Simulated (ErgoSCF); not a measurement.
**SO (sulfur oxide) at 3 levels**

We compute a comparison of 3 runs (UHF/STO-3G, UHF/3-21G, UPBE0/cc-pCVDZ) of SO (sulfur oxide). 

The results are computed with ErgoSCF 3.8.

**What is known from experiment.**

Sulphur monoxide is a diatomic radical with a X ³Σ⁻ ground state. The ground-state values below come from millimetre-wave to terahertz rotational spectroscopy of the gas at room temperature, the radical being made in a DC discharge [1]. Their uncertainties are one standard deviation.

The rotational constant B of the ground vibrational level is 21523.55568 ± 0.00026 MHz for ³²S¹⁶O, 21102.73094 ± 0.00043 MHz for ³⁴S¹⁶O, 20677.80826 ± 0.00076 MHz for ³²S¹⁷O and 19929.27860 ± 0.00042 MHz for ³²S¹⁸O [1]. Zero-point vibration places B for the main species roughly 0.4% below the equilibrium constant, a difference far larger than the experimental error.

The electron spin-spin constant λ, equal to half the zero-field splitting parameter D, is 158254.386 ± 0.008 MHz (about 5.3 cm⁻¹) in ³²S¹⁶O and 158236.11 ± 0.04 MHz in ³²S¹⁸O [1]. For ¹⁷O in ³²S¹⁷O, the hyperfine structure gives a Fermi contact constant b_F of −39.784 ± 0.017 MHz, a dipolar constant c of 95.359 ± 0.030 MHz and a quadrupole coupling eQq of −3.737 ± 0.078 MHz [1].

Excited states of ³²S¹⁶O were measured by Fourier-transform ultraviolet absorption in a microwave discharge seeded with SO₂ [2]. The term energies of single vibrational levels, counted from the minimum of the ground-state potential, are 39491.262 ± 0.027 cm⁻¹ for A ³Π (v=2), 44954.26 ± 0.16 cm⁻¹ for B ³Σ⁻ (v=5) and 45420.583 ± 0.079 cm⁻¹ for C ³Π (v=1) [2]. They are therefore neither equilibrium term energies nor transition energies from the lowest level. The rotational constants of the same levels are 0.56824 ± 0.00010, 0.4738 ± 0.0005 and 0.56302 ± 0.00024 cm⁻¹ respectively [2].

The spin-orbit constant is 155.416 ± 0.016 cm⁻¹ in A (v=2) and −181.858 ± 0.092 cm⁻¹ in C (v=1), while λ is 3.051 ± 0.012 cm⁻¹ in B (v=8) [2]. The constants given for the B and C levels are deperturbed: the effect of interactions between levels has been removed through a model [2].

Morse potentials give equilibrium bond lengths of 1.77526 ± 0.00005 Å for the B state, valid up to v=14, and 1.65708 ± 0.00006 Å for the C state, valid up to v=4 [2]. Both lengths depend on the assumed form of the curve.

A further absorption band has been tentatively assigned to a ¹Π upper state. Under that assumption the state has an equilibrium term energy of 55397 ± 5 cm⁻¹, a harmonic wavenumber of 1321 ± 5 cm⁻¹ and an equilibrium rotational constant of 0.766 ± 0.010 cm⁻¹ [2]. These three constants stand or fall with the assignment.

Sources

[1] "Rare isotopic species of sulphur monoxide: the rotational spectrum in the THz region" (2015, arXiv:1509.06566)
[2] "Ultraviolet photoabsorption in the $B\,{}^3{\Sigma}^- - X\,{}^3{\Sigma}^-$ and $C\,{}^3{\Pi} - X\,{}^3{\Sigma}^-$ band systems of SO sulphur isotopologues" (2023, arXiv:2301.05230)

The runs below aren't set against these values.

### Step 1. The structure to begin with

SO: 2 atoms, total charge 0, spin state triplet. SMILES: `O=S`. Geometry: the measured bond length.

Bond lengths: O1–S2 1.481 Å.

### Step 2. A single-point energy at UHF/STO-3G (run 1)

input.xyz

```xyz
2
OS
O      0.000000     0.000000     0.000000
S      0.000000     0.000000     1.481087
```

job.ego

```
# OS, HF
set_nthreads("env")
molecule "input.xyz"
scf.output_mulliken_pop = 1
scf.max_number_of_iterations = 120
scf.use_diagonalization = 1
basis = "STO-3G"
spin_polarization = 2
tmpdir = "."
run "HF"
```

The basis set STO-3G is read from a file made from the Basis Set Exchange's data (not shown).

Run with:

```sh
ergo job.ego
```

Log:

```text
[...]
INSC SCF_general constructor, number of basis functions: 14
[...]
INSC Energy   1 =       -450.23151096951
[...]
INDE E_LUMO =          0.24811395232
[...]
INSC Energy  12 =       -466.95566497742  ( diff     -0.000000000002046 )
[...]
RESC CONVERGED after  12 iterations.
RESC FINAL ENERGY:       -466.95566497742
RESC FINAL <S2> =          2.00450284818
[...]
INSC SCF: dipole_moment_x [atomic units] =       0.00000000
INSC SCF: dipole_moment_y [atomic units] =      -0.00000000
INSC SCF: dipole_moment_z [atomic units] =       0.24018802
[...]
```

Run time: 0.78 s. Hardware: 1 thread of Arm Neoverse V1, shared host; peak memory 0.26 GiB.

### Step 3. The energy at UHF/3-21G (run 2)

mol.xyz

```xyz
2
OS
O      0.000000     0.000000     0.000000
S      0.000000     0.000000     1.481087
```

ergo.in

```
set_nthreads("env")
molecule "mol.xyz"
spin_polarization = 2
scf.max_number_of_iterations = 120
scf.output_mulliken_pop = 1
basis = "3-21G"
scf.use_diagonalization = 1
tmpdir = "."
run "HF"
```

The basis set 3-21G is read from a file made from the Basis Set Exchange's data (not shown).

Run with:

```sh
ergo < ergo.in
```

Log:

```text
[...]
INSC SCF_general constructor, number of basis functions: 22
[...]
INSC Energy   1 =       -340.97221805322
[...]
INDE E_LUMO =          0.05908349395
[...]
INSC Energy  16 =       -469.93946015726  ( diff     -0.000000000000682 )
[...]
RESC CONVERGED after  16 iterations.
RESC FINAL ENERGY:       -469.93946015726
RESC FINAL <S2> =          2.01767824752
[...]
INSC SCF: dipole_moment_x [atomic units] =      -0.00000000
INSC SCF: dipole_moment_y [atomic units] =      -0.00000000
INSC SCF: dipole_moment_z [atomic units] =       0.54847612
[...]
```

Wall time 0.97 s (1 thread of Arm Neoverse V1, shared host); peak memory 0.26 GiB.

### Step 4. A single-point energy at UPBE0/cc-pCVDZ (run 3)

run.inp

```
set_nthreads("env")
molecule_inline Angstrom
O  0.000000 0.000000 0.000000
S  0.000000 0.000000 1.481087
EOF
tmpdir = "."
charge = 0
basis = "cc-pCVDZ"
scf.use_diagonalization = 1
spin_polarization = 2
scf.output_mulliken_pop = 1
scf.max_number_of_iterations = 80
run "PBE0"
```

Run with:

```sh
ergo run.inp
```

Log:

```text
[...]
INDF Weighted mixed functional:
[...]
INSC Energy   1 =       -187.40637160699
[...]
INDE E_LUMO =         -0.10733089679
[...]
INSC Energy  16 =       -473.14364875513  ( diff     -0.000000000000455 )
[...]
RESC CONVERGED after  16 iterations.
RESC FINAL ENERGY:       -473.14364875513
RESC FINAL <S2> =          2.00738514581
[...]
INSC SCF: dipole_moment_x [atomic units] =      -0.00000000
INSC SCF: dipole_moment_y [atomic units] =      -0.00000000
INSC SCF: dipole_moment_z [atomic units] =       0.60115144
[...]
```

Wall time 13 s (1 thread of Arm Neoverse V1, shared host); peak memory 0.26 GiB.

### Step 5. Overview of the runs

```tsv
run	level	SCF iteration cap	integration grid	energy (Eh)	dipole moment (D)	⟨S²⟩	wall time
1	UHF/STO-3G	120	–	-466.955665	0.61	2.005	0.78 s
2	UHF/3-21G	120	–	-469.939460	1.39	2.018	0.97 s
3	UPBE0/cc-pCVDZ	80	Turbo	-473.143649	1.53	2.007	13 s
```

### Step 6. Results

| quantity | value |
| --- | --- |
| run 3: total energy | -473.14365 Eh |
| run 3: dipole moment | 1.53 D |
| run 3: ⟨S²⟩ | 2.007 |

**Reading.** The dipole moment runs from 0.61 D (UHF/STO-3G) to 1.53 D (UPBE0/cc-pCVDZ). The two ends differ in method and basis. In run 1 the basis is minimal, so dipoles, gaps and forces are rough. All runs together took 15 s, the longest 13 s.
